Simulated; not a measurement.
**AlS (quartet): one geometry, many settings at distance Al1–S2 = 7.773 Å**

Aim: run AlS (quartet) at one geometry under a spread of methods and options, and see what each costs and gives.

Program: an electronic-structure code, Gaussian basis. Level of theory: the settings change from run to run. These are calculated values, not measurements.

23 further runs of the same task are left out: 16 that didn't finish, 7 set aside as unsound or not needed. Runs told in other sessions of the task aren't counted.

**1. The system**

The geometry derives from a PBE0/def2-TZVP stationary point (not a proven minimum). One bond is set to the value named and the two fragments are kept rigid.

2 atoms, charge 0, spin multiplicity 4.

Atoms are counted from 1 here; the program's logs count them from 0.

No contacts short enough for the rule that draws bonds.

**2. NEVPT4(SD)(5,4)/STO-3G**

Contents of in.yaml:

```yaml
crystal:
  periodic: [false, false, false]
  atoms:
    - {symbol: Al, position_ang: [0.000000, 0.000000, 0.000000]}
    - {symbol: S, position_ang: [0.000000, 0.000000, 7.773000]}
basis:
  gaussian: {orbitals: STO-3G, fitting: {mean_field: def2-universal-jkfit}}
magnetization: {spin_polarized: false, initial_magnetization: 3}
correlation: {method: fic_nevpt4_sd, electrons: all, active_space: {window: {electrons: 5, orbitals: 4}, states: [{multiplicity: 4, weights: [1, 0.5, 0.5, 0.5]}], root: 3}}
accuracy: high
```

Run with:

```bash
> dft run in.yaml --threads 1 --pin off --events-out ev --progress --plain --max-ram 2393MiB
```

What it wrote:

```text
Functional definition: HF
  name "HF"
  cite "Fock, Z. Phys. 61, 126 (1930) doi:10.1007/BF01340294"
  parent pbe
  exchange = exact_x
  correlation = 0
256 factors; integrals over basis functions are off by at most 8.7e-3 eV
mean field evaluation 1: about -17197.2943 eV, gradient 1.3e0 eV
mean field evaluation 2: about -17197.2971 eV, gradient 9.3e-2 eV
mean field evaluation 4: about -17197.2971 eV, gradient 1.8e-8 eV
mean field evaluation 8: about -17197.2977 eV, gradient 3.5e-3 eV
mean field evaluation 16: about -17197.2977 eV, gradient 5.4e-7 eV
mean field evaluation 32: about -17197.2977 eV, gradient 2.0e-8 eV
mean field evaluation 64: about -17197.2977 eV, gradient 1.0e-3 eV
mean field evaluation 96: about -17197.2967 eV, gradient 1.1e-8 eV
mean field -17197.29773310 eV, -631.9890349445 hartree, gradient 6.8e-9 eV, S^2 3.750000; 19 other end points of the search recorded, 0 dependent functions left out
reference -17197.29773310 eV, -631.9890349445 hartree; 16, 13 occupied and 2, 5 virtual orbitals, 256 factors
state -17197.29549323 eV, -631.9889526307 hartree
state -17197.29543936 eV, -631.9889506511 hartree
state -17197.29451991 eV, -631.9889168618 hartree
state -17180.40886450 eV, -631.3683804709 hartree
state -17197.29549323 eV, -631.9889526307 hartree; corrected -17198.09299808 eV, -632.0182603935 hartree
state -17197.29543936 eV, -631.9889506511 hartree; corrected -17198.09299794 eV, -632.0182603883 hartree
state -17197.29451991 eV, -631.9889168618 hartree; corrected -17198.09202114 eV, -632.0182244914 hartree
state -17180.40886450 eV, -631.3683804709 hartree; corrected -17181.23903412 eV, -631.3988886419 hartree
Total energy: -17181.23903412 eV, -631.3988886419 hartree
```

Run time: 2.4 s. Hardware: 1 thread of INTEL XEON PLATINUM 8581C at 2.30GHz, shared host.

From the report: 2 determinants; active occupations (of the averaged states) 1.40, 1.20, 1.20, 1.20.

**3. NEVPT2(3,7)/6-31G**

Contents of in.yaml:

```yaml
crystal:
  periodic: [false, false, false]
  atoms:
    - {symbol: Al, position_ang: [0.000000, 0.000000, 0.000000]}
    - {symbol: S, position_ang: [0.000000, 0.000000, 7.773000]}
basis:
  gaussian: {orbitals: 6-31G}
magnetization: {spin_polarized: false, initial_magnetization: 3}
correlation: {method: sc_nevpt2, electrons: valence, active_space: {window: {electrons: 3, orbitals: 7}}}
```

Launched as before.

What it wrote, shortened:

```text
Functional definition: HF
  name "HF"
  cite "Fock, Z. Phys. 61, 126 (1930) doi:10.1007/BF01340294"
  parent pbe
[...]
278 factors; integrals over basis functions are off by at most 2.1e-4 eV
[...]
mean field -17396.92731906 eV, -639.3252869146 hartree, gradient 3.3e-6 eV, S^2 3.750000; 24 other end points of the search recorded, 0 dependent functions left out
reference -17396.92731906 eV, -639.3252869146 hartree; 16, 13 occupied and 10, 13 virtual orbitals, 278 factors
state -17396.95940815 eV, -639.3264661668 hartree
state -17396.95940815 eV, -639.3264661668 hartree; corrected -17397.89908223 eV, -639.3609985526 hartree
the orbitals are reached from a further start. From the first start the search ends at -17396.95940709 eV, -639.3264661278 hartree
WARN: 2 active orbitals are nearly empty or full. The corrections depend on them more than the energy does, and are more stable in an active space without them
Total energy: -17397.89908223 eV, -639.3609985526 hartree
```

It took 8.5 s on 1 thread of INTEL XEON PLATINUM 8581C at 2.30GHz, shared host.

From the report: 20 determinants; active occupations 1.00, 1.00, 1.00, 0.00, 0.00, 0.00, 0.00. The report marks this result as in doubt.

**4. CCSD(T) on ROHF/def2-mTZVP**

Contents of in.yaml:

```yaml
crystal:
  periodic: [false, false, false]
  atoms:
    - {symbol: Al, position_ang: [0.000000, 0.000000, 0.000000]}
    - {symbol: S, position_ang: [0.000000, 0.000000, 7.773000]}
basis:
  gaussian: {orbitals: def2-mTZVP}
magnetization: {spin_polarized: false, initial_magnetization: 3}
correlation: {method: ccsd_t, electrons: valence}
accuracy: high
```

Same command.

What it wrote, shortened:

```text
Functional definition: HF
  name "HF"
  cite "Fock, Z. Phys. 61, 126 (1930) doi:10.1007/BF01340294"
  parent pbe
[...]
567 factors; integrals over basis functions are off by at most 4.6e-9 eV
[...]
mean field -17398.01414312 eV, -639.3652269621 hartree, gradient 1.1e-8 eV, S^2 3.750000; 24 other end points of the search recorded, 0 dependent functions left out
[...]
determinant -17398.01414312 eV, -639.3652269621 hartree, with singles and doubles -17402.05277185 eV, -639.5136438303 hartree
determinant -17398.01413159 eV, -639.3652265383 hartree, with singles and doubles -17402.05274856 eV, -639.5136429745 hartree
determinant -17398.01228268 eV, -639.3651585921 hartree, with singles and doubles -17402.05104042 eV, -639.5135802016 hartree
determinant -17398.01155368 eV, -639.3651318019 hartree, with singles and doubles -17402.05037127 eV, -639.5135556106 hartree
[...]
determinant -17398.01228268 eV, -639.3651585921 hartree, with singles and doubles -17402.05118182 eV, -639.5135853979 hartree
determinant -17398.01155368 eV, -639.3651318019 hartree, with singles and doubles -17402.05050822 eV, -639.5135606437 hartree
determinant -17398.00978543 eV, -639.3650668200 hartree, with singles and doubles -17402.04891655 eV, -639.5135021507 hartree
10 core orbitals not correlated: weight in the atoms' cores, before any rotation towards them, 1.000 or more for the frozen orbitals, at most 0.000 for the correlated occupied ones
reference -17398.01414312 eV, -639.3652269621 hartree; 6, 3 occupied and 28, 31 virtual orbitals, 567 factors
second order -3.10099224 eV of doubles, -0.09587671 eV of singles
cycle   1  -4.03876654 eV  change   -5.6e-7 eV  update   1.2e-6
[...]
cycle  14  -4.03876732 eV  change   4.0e-10 eV  update   1.1e-9
perturbative correction -0.05096334 eV, -0.0018728682 hartree
Total energy: -17402.10387378 eV, -639.5155217919 hartree
```

Wall time 8 s (1 thread of INTEL XEON PLATINUM 8581C at 2.30GHz, shared host).

From the report: correlation -4.0897 eV; T1 0.015; largest double amplitude 0.11.

**5. NEVPT2(9,8)/6-31G**

Contents of in.yaml:

```yaml
crystal:
  periodic: [false, false, false]
  atoms:
    - {symbol: Al, position_ang: [0.000000, 0.000000, 0.000000]}
    - {symbol: S, position_ang: [0.000000, 0.000000, 7.773000]}
basis:
  gaussian: {orbitals: 6-31G}
magnetization: {spin_polarized: false, initial_magnetization: 3}
correlation: {method: sc_nevpt2, electrons: valence, active_space: {window: {electrons: 9, orbitals: 8}}}
```

The command is unchanged.

What it wrote, shortened:

```text
Functional definition: HF
  name "HF"
  cite "Fock, Z. Phys. 61, 126 (1930) doi:10.1007/BF01340294"
  parent pbe
[...]
278 factors; integrals over basis functions are off by at most 2.1e-4 eV
[...]
mean field -17396.92731906 eV, -639.3252869146 hartree, gradient 3.3e-6 eV, S^2 3.750000; 24 other end points of the search recorded, 0 dependent functions left out
reference -17396.92731906 eV, -639.3252869146 hartree; 16, 13 occupied and 10, 13 virtual orbitals, 278 factors
state -17397.57705057 eV, -639.3491641072 hartree
state -17397.57705057 eV, -639.3491641072 hartree; corrected -17398.06848956 eV, -639.3672241568 hartree
state -17397.57702594 eV, -639.3491632021 hartree
state -17397.57702594 eV, -639.3491632021 hartree; corrected -17398.06846895 eV, -639.3672233994 hartree
state -17397.57705057 eV, -639.3491641072 hartree; corrected -17398.06848956 eV, -639.3672241568 hartree
the orbitals are reached from a further start. From the first start the search ends at -17397.57700359 eV, -639.3491623806 hartree
Total energy: -17398.06848956 eV, -639.3672241568 hartree
```

Run time: 15 s. Hardware: 1 thread of INTEL XEON PLATINUM 8581C at 2.30GHz, shared host.

From the report: 392 determinants; active occupations 2.00, 2.00, 1.91, 1.00, 1.00, 1.00, 0.04, 0.04.

**6. The runs in one table**

 † marks a result that the program doubts.

| level | correlated | functions | energy (eV) | time |
| --- | --- | --- | --- | --- |
| NEVPT4(SD)(5,4)/STO-3G (excited root 3 of an average) | all | 18 | -17181.2390 | 2.4 s |
| NEVPT2(3,7)/6-31G † | valence | 26 | -17397.8991 | 8.5 s |
| CCSD(T) on ROHF/def2-mTZVP | valence | 44 | -17402.1039 | 8 s |
| NEVPT2(9,8)/6-31G | valence | 26 | -17398.0685 | 15 s |

**7. Results**

| quantity | value |
| --- | --- |
| runs | 4 |
| quickest | NEVPT4(SD)(5,4)/STO-3G (excited root 3 of an average), 2.4 s |
| slowest | NEVPT2(9,8)/6-31G, 15 s |

**Reading.** Total energies in different bases, with other cores or another treatment of relativity can't be set against each other. NEVPT2(9,8)/6-31G took 6 times as long as NEVPT4(SD)(5,4)/STO-3G (excited root 3 of an average); the jobs differ in more than the method.

Hardware used for the timed runs behind this: one thread of Intel Xeon Platinum 8581C. The machines were shared with other jobs. The program was a development build.
